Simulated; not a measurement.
With DFT-LDA with PAW potentials, Ag in the fcc (Cu type) structure (Fm-3m) relaxes to a = 4.002 Å. Ag has 12 nearest neighbours from 2.83 Å (cuboctahedral).

Electronic character: metallic (no gap).

Measured, for comparison: a (Å) 4.062 [static lattice; 0 K; as given in Daniel Mejia-Rodriguez, S. B. Trickey, Physical review. B. (2018), arXiv:1807.09216] against 4.002. The calculation is for a static lattice.

The cell keeps a stress of up to 0.2 GPa. The cell was relaxed with LDA under the symmetry of its start. No spin polarisation was allowed. Spin–orbit coupling is left out wherever it is not named.

Potentials: the later of the program's two PAW sets.
